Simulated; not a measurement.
Rock-salt SrSe, treated with RPBE (PAW).

Numerical settings: plane-wave cutoff 520 eV, 10×10×10 k mesh, Fermi–Dirac smearing 0.01 eV, scalar-relativistic PAW data made under PBE.

Equation-of-state points:

| V (Å³/atom) | E − E_lowest (meV/atom) | P (GPa) |
|---|---|---|
| 30.557 | 14.78 | 2.580 |
| 31.207 | 6.29 | 1.622 |
| 31.858 | 1.48 | 0.761 |
| 32.508 | 0.00 | -0.015 |
| 33.158 | 1.50 | -0.714 |
| 33.808 | 5.70 | -1.344 |
| 34.458 | 12.33 | -1.911 |

**Question.** Estimate the bulk modulus from the pressures at 31.858 and 33.158 Å³/atom, and compare it with a fit to all energies.

**Answer.** B = −V dP/dV. Between V = 31.858 and 33.158 Å³/atom, dP/dV = (-0.714 − (0.761))/(33.158 − 31.858) = -1.13 GPa per Å³/atom; at the midpoint 32.508 Å³/atom this gives B ≈ 36.9 GPa. The third-order Birch–Murnaghan fit gives V0 = 32.494 Å³/atom, B0 = 36.9 GPa, B′ = 4.2, which lies within 1 % of that estimate.

Measured, for comparison: equilibrium volume per atom 30.28 Å³/atom (room temperature, no zero-point or thermal correction; as tabulated in Lucero et al. (2012), arXiv:1111.4515). Computed (rounded) less measured: equilibrium volume per atom +7.3 %.

Computed values are for the static lattice.
